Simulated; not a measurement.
**P₂+ (doublet): one geometry, many settings at distance P1–P2 = 1.598 Å**

What do other methods and options give for P₂+ (doublet) at this geometry, and how long do they take?

Method: the settings change from run to run; program: unnamed code, Gaussian basis.

36 further runs of the same task are left out: 8 for a known fault of the program, 23 that didn't finish, 5 set aside as unsound or not needed. Runs told in other sessions of the task aren't counted.

## 1. The geometry

The geometry derives from a PBE0/def2-TZVP stationary point (not a proven minimum). One bond is set to the value named and the two fragments are kept rigid.

2 atoms, charge 1, spin multiplicity 2.

Atoms are counted from 1 here; the program's logs count them from 0.

Bond lengths: P1–P2 1.598 Å.

## 2. HF (UHF)/6-31++G**

in.yaml

```yaml
crystal:
  periodic: [false, false, false]
  atoms:
    - {symbol: P, position_ang: [0.000000, 0.000000, 0.000000]}
    - {symbol: P, position_ang: [0.000000, 0.000000, 1.598000]}
basis:
  gaussian: {orbitals: "6-31++G**"}
total_charge: 1
magnetization: {spin_polarized: true, initial_magnetization: 1}
hamiltonian: {xc: hf}
output: {forces: true, orbitals: {seedname: orbitals}}
```

Started as:

```sh
dft run in.yaml --threads 1 --pin off --events-out ev --progress --plain --max-ram 2393MiB
```

Standard output:

```text
Functional definition: HF
  name "HF"
  cite "Fock, Z. Phys. 61, 126 (1930) doi:10.1007/BF01340294"
  parent pbe
  exchange = exact_x
  correlation = 0
390 factors; integrals over basis functions are off by at most 1.5e-3 eV
mean field evaluation 1: about -18529.2704 eV, gradient 1.1e1 eV
mean field evaluation 2: about -18529.3369 eV, gradient 1.1e1 eV
mean field evaluation 4: about -18530.1065 eV, gradient 1.1e0 eV
mean field evaluation 8: about -18530.1230 eV, gradient 4.2e-4 eV
mean field evaluation 16: about -18526.7413 eV, gradient 1.3e1 eV
mean field evaluation 32: about -18530.1220 eV, gradient 8.0e-2 eV
mean field evaluation 64: about -18530.1053 eV, gradient 3.1e-1 eV
mean field evaluation 96: about -18529.2280 eV, gradient 8.2e0 eV
mean field -18530.12301279 eV, -680.9694605517 hartree, gradient 3.5e-6 eV, S^2 0.772667; 3 other end points of the search recorded, 0 dependent functions left out
the calculation of the forces begins
reference -18530.12301279 eV, -680.9694605517 hartree; 15, 14 occupied and 31, 32 virtual orbitals, 390 factors
Total energy: -18530.12301279 eV, -680.9694605517 hartree
Atom 0 at     0.000000     0.000000     0.000000 Å, force     0.000000     0.000000   -20.470417 eV/Å
Atom 1 at     0.000000     0.000000     1.598000 Å, force    -0.000000    -0.000000    20.470417 eV/Å
Dipole moment:    -0.000000     0.000000     0.000000 e Å
```

Wall time 0.93 s (1 thread of Arm Neoverse V1, shared host).

From the report: ⟨S²⟩ of the determinant 0.773 (pure doublet: 0.75).

## 3. NEVPT4(SD)(5,6)/6-31G

in.yaml

```yaml
crystal:
  periodic: [false, false, false]
  atoms:
    - {symbol: P, position_ang: [0.000000, 0.000000, 0.000000]}
    - {symbol: P, position_ang: [0.000000, 0.000000, 1.598000]}
basis:
  gaussian: {orbitals: 6-31G}
total_charge: 1
magnetization: {spin_polarized: false, initial_magnetization: 1}
correlation: {method: fic_nevpt4_sd, electrons: outside_noble_gas, active_space: {window: {electrons: 5, orbitals: 6}, states: [{multiplicity: 2, weights: [1, 1]}], root: 1}}
```

Same command.

Standard output (excerpt; [...] marks lines left out):

```text
Functional definition: HF
  name "HF"
  cite "Fock, Z. Phys. 61, 126 (1930) doi:10.1007/BF01340294"
  parent pbe
[...]
493 factors; integrals over basis functions are off by at most 4.0e-8 eV
[...]
mean field -18526.69953443 eV, -680.8436500425 hartree, gradient 3.8e-7 eV, S^2 0.750000; 9 other end points of the search recorded, 0 dependent functions left out
reference -18526.69953443 eV, -680.8436500425 hartree; 15, 14 occupied and 11, 12 virtual orbitals, 493 factors
state -18528.41655309 eV, -680.9067493144 hartree
state -18527.13040695 eV, -680.8594843154 hartree
state -18528.41655309 eV, -680.9067493144 hartree; corrected -18530.39233451 eV, -680.9793579420 hartree
state -18527.13040695 eV, -680.8594843154 hartree; corrected -18528.45773737 eV, -680.9082628087 hartree
Total energy: -18528.45773737 eV, -680.9082628087 hartree
```

Run time: 1.8 s. Hardware: 1 thread of Arm Neoverse V1, shared host.

From the report: 74 determinants; active occupations (of the averaged states) 1.94, 1.49, 1.46, 0.06, 0.04, 0.01.

## 4. BCCD(T) on ROHF/6-31G

in.yaml

```yaml
crystal:
  periodic: [false, false, false]
  atoms:
    - {symbol: P, position_ang: [0.000000, 0.000000, 0.000000]}
    - {symbol: P, position_ang: [0.000000, 0.000000, 1.598000]}
basis:
  gaussian: {orbitals: 6-31G}
total_charge: 1
magnetization: {spin_polarized: false, initial_magnetization: 1}
correlation: {method: bccd_t, electrons: outside_noble_gas}
accuracy: high
output: {forces: true}
```

Same command.

Standard output (excerpt; [...] marks lines left out):

```text
Functional definition: HF
  name "HF"
  cite "Fock, Z. Phys. 61, 126 (1930) doi:10.1007/BF01340294"
  parent pbe
[...]
509 factors; integrals over basis functions are off by at most 2.6e-9 eV
[...]
mean field -18526.69953446 eV, -680.8436500434 hartree, gradient 7.0e-8 eV, S^2 0.750000; 9 other end points of the search recorded, 0 dependent functions left out
[...]
determinant -18526.69953446 eV, -680.8436500434 hartree, with singles and doubles -18530.34650942 eV, -680.9776739011 hartree
determinant -18525.78335199 eV, -680.8099809585 hartree, with singles and doubles -18528.45714952 eV, -680.9082412055 hartree
10 core orbitals not correlated: weight in the atoms' cores, before any rotation towards them, 1.000 or more for the frozen orbitals, at most 0.000 for the correlated occupied ones
reference -18526.69953446 eV, -680.8436500434 hartree; 5, 4 occupied and 11, 12 virtual orbitals, 509 factors
second order -3.50315505 eV of doubles, -0.10047831 eV of singles
cycle   1  -3.64598645 eV  change    9.9e-4 eV  update   2.3e-3
[...]
cycle  20  -3.64686980 eV  change   4.9e-10 eV  update  3.9e-10
perturbative correction -0.09926900 eV, -0.0036480684 hartree
[...]
Total energy: -18530.44567326 eV, -680.9813181052 hartree
Atom 0 at     0.000000     0.000000     0.000000 Å, force    -0.000000     0.000000   -28.051868 eV/Å
Atom 1 at     0.000000     0.000000     1.598000 Å, force     0.000000    -0.000000    28.051868 eV/Å
Dipole moment:     0.000000    -0.000000    -0.000000 e Å
```

Run time: 2.1 s. Hardware: 1 thread of Arm Neoverse V1, shared host.

From the report: correlation -3.7461 eV; largest double amplitude 0.11.

## 5. MRCISD+Q(relaxed)(1,3)/6-31G

Changes to in.yaml since step 4:

```diff
@@ -9,4 +9,2 @@
 magnetization: {spin_polarized: false, initial_magnetization: 1}
-correlation: {method: bccd_t, electrons: outside_noble_gas}
-accuracy: high
-output: {forces: true}
+correlation: {method: fic_mrcisd_q_relaxed, electrons: all, active_space: {window: {electrons: 1, orbitals: 3}}}
```

Same command.

Standard output (excerpt; [...] marks lines left out):

```text
Functional definition: HF
  name "HF"
  cite "Fock, Z. Phys. 61, 126 (1930) doi:10.1007/BF01340294"
  parent pbe
[...]
280 factors; integrals over basis functions are off by at most 9.4e-5 eV
[...]
mean field -18526.69935930 eV, -680.8436436065 hartree, gradient 3.8e-7 eV, S^2 0.750000; 9 other end points of the search recorded, 0 dependent functions left out
reference -18526.69935930 eV, -680.8436436065 hartree; 15, 14 occupied and 11, 12 virtual orbitals, 280 factors
state -18526.69935930 eV, -680.8436436065 hartree
contracted CI cycle   1: correlation 0.00000000 eV, 0.0000000000 hartree, residual 1.42e1 eV
contracted CI cycle   2: correlation -3.24658469 eV, -0.1193097867 hartree, residual 2.85e0 eV
contracted CI cycle   3: correlation -3.49130419 eV, -0.1283030625 hartree, residual 1.10e0 eV
contracted CI cycle   4: correlation -3.52690744 eV, -0.1296114579 hartree, residual 5.06e-1 eV
contracted CI cycle   5: correlation -3.53284926 eV, -0.1298298155 hartree, residual 1.78e-1 eV
contracted CI cycle   6: correlation -3.53361554 eV, -0.1298579760 hartree, residual 5.87e-2 eV
contracted CI cycle   7: correlation -3.53368357 eV, -0.1298604760 hartree, residual 1.92e-2 eV
contracted CI cycle   8: correlation -3.53368982 eV, -0.1298607057 hartree, residual 4.96e-3 eV
contracted CI cycle   9: correlation -3.53369042 eV, -0.1298607279 hartree, residual 1.91e-3 eV
state -18526.69935930 eV, -680.8436436065 hartree; corrected -18530.58465067 eV, -680.9864254305 hartree
WARN: 2 active orbitals are nearly empty or full. The corrections depend on them more than the energy does, and are more stable in an active space without them
Total energy: -18530.58465067 eV, -680.9864254305 hartree
```

Run time: 0.94 s. Hardware: 1 thread of Arm Neoverse V1, shared host.

From the report: 1 determinant; active occupations 1.00, 0.00, 0.00. The report marks this result as in doubt.

## 6. CASSCF(1,7)/6-31G

in.yaml

```yaml
crystal:
  periodic: [false, false, false]
  atoms:
    - {symbol: P, position_ang: [0.000000, 0.000000, 0.000000]}
    - {symbol: P, position_ang: [0.000000, 0.000000, 1.598000]}
basis:
  gaussian: {orbitals: 6-31G, fitting: {mean_field: def2-universal-jkfit}}
total_charge: 1
magnetization: {spin_polarized: false, initial_magnetization: 1}
correlation: {active_space: {window: {electrons: 1, orbitals: 7}}}
```

Same command.

Standard output:

```text
Functional definition: HF
  name "HF"
  cite "Fock, Z. Phys. 61, 126 (1930) doi:10.1007/BF01340294"
  parent pbe
  exchange = exact_x
  correlation = 0
256 factors; integrals over basis functions are off by at most 9.6e-4 eV
mean field evaluation 1: about -18526.6506 eV, gradient 3.8e0 eV
mean field evaluation 2: about -18526.6970 eV, gradient 6.2e-1 eV
mean field evaluation 4: about -18526.6989 eV, gradient 2.4e-5 eV
mean field evaluation 8: about -18525.7828 eV, gradient 5.6e-6 eV
mean field evaluation 16: about -18526.6142 eV, gradient 1.0e0 eV
mean field evaluation 32: about -18525.7828 eV, gradient 9.0e-2 eV
mean field -18526.69890102 eV, -680.8436267648 hartree, gradient 5.0e-7 eV, S^2 0.750000; 9 other end points of the search recorded, 0 dependent functions left out
reference -18526.69890102 eV, -680.8436267648 hartree; 15, 14 occupied and 11, 12 virtual orbitals, 256 factors
state -18526.69890102 eV, -680.8436267648 hartree
Total energy: -18526.69890102 eV, -680.8436267648 hartree
```

It took 0.54 s on 1 thread of Arm Neoverse V1, shared host.

From the report: 7 determinants; active occupations 1.00, 0.00, 0.00, 0.00, 0.00, 0.00, 0.00. With so small a space the active step adds no correlation: the energy is the mean field's.

## 7. HF (ROHF)/6-31++G**

in.yaml

```yaml
crystal:
  periodic: [false, false, false]
  atoms:
    - {symbol: P, position_ang: [0.000000, 0.000000, 0.000000]}
    - {symbol: P, position_ang: [0.000000, 0.000000, 1.598000]}
basis:
  gaussian: {orbitals: "6-31++G**"}
total_charge: 1
magnetization: {spin_polarized: false, initial_magnetization: 1}
hamiltonian: {xc: hf, pseudopotentials: {relativity: none}}
output: {forces: true, orbitals: {seedname: orbitals}}
```

Same command.

Standard output (excerpt; [...] marks lines left out):

```text
Functional definition: HF
  name "HF"
  cite "Fock, Z. Phys. 61, 126 (1930) doi:10.1007/BF01340294"
  parent pbe
[...]
390 factors; integrals over basis functions are off by at most 1.5e-3 eV
[...]
mean field -18529.92897278 eV, -680.9623297128 hartree, gradient 9.3e-6 eV, S^2 0.750000; 3 other end points of the search recorded, 0 dependent functions left out
[...]
reference -18529.92897278 eV, -680.9623297128 hartree; 15, 14 occupied and 31, 32 virtual orbitals, 390 factors
Total energy: -18529.92897278 eV, -680.9623297128 hartree
Atom 0 at     0.000000     0.000000     0.000000 Å, force     0.000000    -0.000000   -20.312512 eV/Å
Atom 1 at     0.000000     0.000000     1.598000 Å, force    -0.000000     0.000000    20.312512 eV/Å
Dipole moment:    -0.000000     0.000000     0.000000 e Å
```

It took 0.69 s on 1 thread of Arm Neoverse V1, shared host.

## 8. CCSDT(Q)/B/6-31G

in.yaml

```yaml
crystal:
  periodic: [false, false, false]
  atoms:
    - {symbol: P, position_ang: [0.000000, 0.000000, 0.000000]}
    - {symbol: P, position_ang: [0.000000, 0.000000, 1.598000]}
basis:
  gaussian: {orbitals: 6-31G}
total_charge: 1
magnetization: {spin_polarized: false, initial_magnetization: 1}
hamiltonian: {xc: {name: PBE}}
correlation: {method: ccsdt_q_b, electrons: outside_noble_gas}
scf: {lower_state_search: full}
output: {forces: true}
```

Same command.

Standard output (excerpt; [...] marks lines left out):

```text
Functional definition: PBE
  name "PBE"
  cite "Perdew, Burke & Ernzerhof, Phys. Rev. Lett. 77, 3865 (1996) doi:10.1103/PhysRevLett.77.3865"
  parent pbe
[...]
493 factors; integrals over basis functions are off by at most 4.0e-8 eV
[...]
mean field -18551.74283132 eV, -681.7639742280 hartree, gradient 3.8e-6 eV, S^2 0.750000; 5 other end points of the search recorded, 0 dependent functions left out
[...]
10 core orbitals not correlated: weight in the atoms' cores, before any rotation towards them, 1.000 or more for the frozen orbitals, at most 0.000 for the correlated occupied ones
reference -18526.43022037 eV, -680.8337529332 hartree; 5, 4 occupied and 11, 12 virtual orbitals, 493 factors
second order -3.65195835 eV of doubles, -0.22949399 eV of singles
cycle   1  -3.53974501 eV  change    3.4e-1 eV  update   8.5e-2
[...]
cycle  13  -3.90500735 eV  change   -2.9e-7 eV  update   8.1e-7
perturbative correction -0.04627261 eV, -0.0017004871 hartree
[...]
Total energy: -18530.38150033 eV, -680.9789597934 hartree
Atom 0 at     0.000000     0.000000     0.000000 Å, force     0.000000    -0.000000   -28.165868 eV/Å
Atom 1 at     0.000000     0.000000     1.598000 Å, force    -0.000000     0.000000    28.165868 eV/Å
Dipole moment:    -0.000000    -0.000000     0.000000 e Å
```

Wall time 13 s (1 thread of Arm Neoverse V1, shared host).

From the report: correlation -3.9513 eV; T1 0.018; largest double amplitude 0.11. The orbitals are Kohn-Sham ones, so correlation energy and T1 don't compare with those on Hartree-Fock orbitals.

## 9. CASSCF(5,8)/def2-mTZVP

in.yaml

```yaml
crystal:
  periodic: [false, false, false]
  atoms:
    - {symbol: P, position_ang: [0.000000, 0.000000, 0.000000]}
    - {symbol: P, position_ang: [0.000000, 0.000000, 1.598000]}
basis:
  gaussian: {orbitals: def2-mTZVP}
total_charge: 1
magnetization: {spin_polarized: false, initial_magnetization: 1}
correlation: {active_space: {window: {electrons: 5, orbitals: 8}}}
```

Same command.

Standard output:

```text
Functional definition: HF
  name "HF"
  cite "Fock, Z. Phys. 61, 126 (1930) doi:10.1007/BF01340294"
  parent pbe
  exchange = exact_x
  correlation = 0
348 factors; integrals over basis functions are off by at most 1.1e-3 eV
mean field evaluation 1: about -18530.4383 eV, gradient 1.4e1 eV
mean field evaluation 2: about -18530.4558 eV, gradient 1.4e1 eV
mean field evaluation 4: about -18531.0187 eV, gradient 6.0e-1 eV
mean field evaluation 8: about -18531.0206 eV, gradient 1.1e-4 eV
mean field evaluation 16: about -18530.6540 eV, gradient 8.7e-7 eV
mean field evaluation 32: about -18530.6660 eV, gradient 3.1e0 eV
mean field -18531.02061894 eV, -681.0024469691 hartree, gradient 1.0e-6 eV, S^2 0.750000; 9 other end points of the search recorded, 0 dependent functions left out
reference -18531.02061894 eV, -681.0024469691 hartree; 15, 14 occupied and 29, 30 virtual orbitals, 348 factors
state -18533.01288250 eV, -681.0756613046 hartree
Total energy: -18533.01288250 eV, -681.0756613046 hartree
```

Run time: 15 s. Hardware: 1 thread of Arm Neoverse V1, shared host.

From the report: 1,568 determinants; active occupations 1.94, 1.93, 1.01, 0.07, 0.02, 0.02, 0.01, 0.01.

## 10. CCSDT(Q)/B/6-31G

in.yaml

```yaml
crystal:
  periodic: [false, false, false]
  atoms:
    - {symbol: P, position_ang: [0.000000, 0.000000, 0.000000]}
    - {symbol: P, position_ang: [0.000000, 0.000000, 1.598000]}
basis:
  gaussian: {orbitals: 6-31G}
total_charge: 1
magnetization: {spin_polarized: true, initial_magnetization: 1}
hamiltonian: {xc: {name: PBE}}
correlation: {method: ccsdt_q_b, electrons: valence}
scf: {lower_state_search: off}
output: {forces: true}
```

The command is unchanged.

Standard output (excerpt; [...] marks lines left out):

```text
Functional definition: PBE
  name "PBE"
  cite "Perdew, Burke & Ernzerhof, Phys. Rev. Lett. 77, 3865 (1996) doi:10.1103/PhysRevLett.77.3865"
  parent pbe
[...]
493 factors; integrals over basis functions are off by at most 4.0e-8 eV
[...]
mean field -18551.75878991 eV, -681.7645606954 hartree, gradient 1.7e-6 eV, S^2 0.751906; 0 other end points of the search recorded, 0 dependent functions left out
10 core orbitals not correlated: weight in the atoms' cores, before any rotation towards them, 1.000 or more for the frozen orbitals, at most 0.000 for the correlated occupied ones
reference -18526.51918959 eV, -680.8370224917 hartree; 5, 4 occupied and 11, 12 virtual orbitals, 493 factors
second order -3.58812242 eV of doubles, -0.17223995 eV of singles
cycle   1  -3.46286552 eV  change    2.9e-1 eV  update   8.4e-2
[...]
cycle  13  -3.81655893 eV  change    7.7e-8 eV  update   7.9e-7
perturbative correction -0.04531378 eV, -0.0016652505 hartree
[...]
Total energy: -18530.38106229 eV, -680.9789436959 hartree
Atom 0 at     0.000000     0.000000     0.000000 Å, force     0.000000     0.000000   -28.164637 eV/Å
Atom 1 at     0.000000     0.000000     1.598000 Å, force     0.000000     0.000000    28.164637 eV/Å
Dipole moment:    -0.000000    -0.000000     0.000000 e Å
Checks for a lower state left out: starts, cluster_reference, orbital_swaps, neighbouring_geometries, increment
```

It took 11 s on 1 thread of Arm Neoverse V1, shared host.

From the report: ⟨S²⟩ of the determinant 0.752 (pure doublet: 0.75); correlation -3.8619 eV; T1 0.014; largest double amplitude 0.11. The orbitals are Kohn-Sham ones, so correlation energy and T1 don't compare with those on Hartree-Fock orbitals.

## 11. The runs in one table

Where basis and cores are those of an earlier FCI/6-31G run (-18530.5006 eV), and the records show the same count of frozen orbitals and kind of state, the miss against it is given; a blank cell means that this couldn't be shown. † marks a result that the program doubts.

| level | correlated | functions | energy (eV) | from FCI (meV) | time |
| --- | --- | --- | --- | --- | --- |
| HF (UHF)/6-31++G** |  | 46 | -18530.1230 |  | 0.93 s |
| NEVPT4(SD)(5,6)/6-31G (excited root 1 of an average) | outside noble gas | 26 | -18528.4577 |  | 1.8 s |
| BCCD(T) on ROHF/6-31G | outside noble gas | 26 | -18530.4457 | 54.9 | 2.1 s |
| MRCISD+Q(relaxed)(1,3)/6-31G † | all | 26 | -18530.5847 |  | 0.94 s |
| CASSCF(1,7)/6-31G |  | 26 | -18526.6989 | 3801.7 | 0.54 s |
| HF (ROHF)/6-31++G** |  | 46 | -18529.9290 |  | 0.69 s |
| CCSDT(Q)/B/6-31G (on PBE orbitals) | outside noble gas | 26 | -18530.3815 | 119.1 | 13 s |
| CASSCF(5,8)/def2-mTZVP |  | 44 | -18533.0129 |  | 15 s |
| CCSDT(Q)/B/6-31G (on PBE orbitals) | valence | 26 | -18530.3811 | 119.5 | 11 s |

## 12. What came out

| quantity | value |
| --- | --- |
| runs | 9 |
| quickest | CASSCF(1,7)/6-31G, 0.54 s |
| slowest | CASSCF(5,8)/def2-mTZVP, 15 s |

**Reading.** Total energies in different bases, with other cores or another treatment of relativity can't be set against each other. CASSCF(5,8)/def2-mTZVP took 28 times as long as CASSCF(1,7)/6-31G; the jobs differ in more than the method. Among the correlated runs with a miss given, it spans +55 to +120 meV. Hartree-Fock, CASSCF and CASCI lack dynamic correlation by design. Cores frozen from Kohn-Sham orbitals shift the total energy.
